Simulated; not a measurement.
Results of r²SCAN (plane waves, PAW) for rock-salt LiBr.

Run with plane-wave cutoff 560 eV, 10×10×10 k mesh, Fermi–Dirac smearing 0.01 eV, scalar-relativistic PAW data made under PBE.

The direct gap at Γ against volume; x = 100 ln(V/20.570 Å³). One gap is withheld.

```tsv
V (Å³/atom)	x	gap (eV)
19.336	-6.19	6.197
19.748	-4.08	6.084
20.159	-2.02	5.977
20.570	0.00	5.876
20.982	1.98	5.781
21.393	3.92	5.690
21.805	5.83	?
```

Q: Fit a straight line to the rows shown, give the volume deformation potential and predict the withheld gap.

A: Means of the 6 rows: x̄ = -1.065, ȳ = 5.9342 eV. Σ(x − x̄)(y − ȳ) = -3.5852 and Σ(x − x̄)² = 71.524, so the slope is -0.0501 eV per unit of x, and dE_g/d ln V = -5.0 eV. At x = 5.83: 5.9342 + (-0.0501) × (5.83 − (-1.065)) = 5.589 eV. The run gives 5.604 eV, 0.015 eV above the line, as the curve bends the same way over all rows.

Measured, for comparison: band gap 7.6 eV (temperature not stated, no zero-point or thermal correction; as tabulated in Abedi et al. (2022), arXiv:2211.14644).

Spin–orbit coupling is not included.

The program is a code for electronic structure.
